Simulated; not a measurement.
Results of PBEsol+SOC (PAW) for zinc-blende ZnTe.

Numerical settings: plane-wave cutoff 520 eV, 10×10×10 k mesh, Fermi–Dirac smearing 0.01 eV, PAW data made under PBE.

The direct gap at Γ against volume; x = 100 ln(V/27.929 Å³). One gap is withheld.

| V (Å³/atom) | x | gap (eV) |
|---|---|---|
| 26.253 | -6.19 | 1.251 |
| 26.812 | -4.08 | 1.148 |
| 27.370 | -2.02 | 1.049 |
| 27.929 | 0.00 | 0.954 |
| 28.487 | 1.98 | 0.862 |
| 29.046 | 3.92 | 0.774 |
| 29.604 | 5.82 | ? |

### Question
Fit a straight line to the rows shown, give the volume deformation potential and predict the withheld gap.

### Answer
Means of the 6 rows: x̄ = -1.065, ȳ = 1.0063 eV. Σ(x − x̄)(y − ȳ) = -3.3752 and Σ(x − x̄)² = 71.524, so the slope is -0.0472 eV per unit of x, and dE_g/d ln V = -4.7 eV. At x = 5.82: 1.0063 + (-0.0472) × (5.82 − (-1.065)) = 0.681 eV. The run gives 0.690 eV, 0.009 eV above the line, as the curve bends the same way over all rows.

Measured, for comparison: band gap 2.43 eV (zero-point renormalisation of 40 meV (experimental, the table's column) added back, direct; as tabulated in Miglio et al. (2020), arXiv:2011.12765). Computed less measured: band gap -1.48 eV.
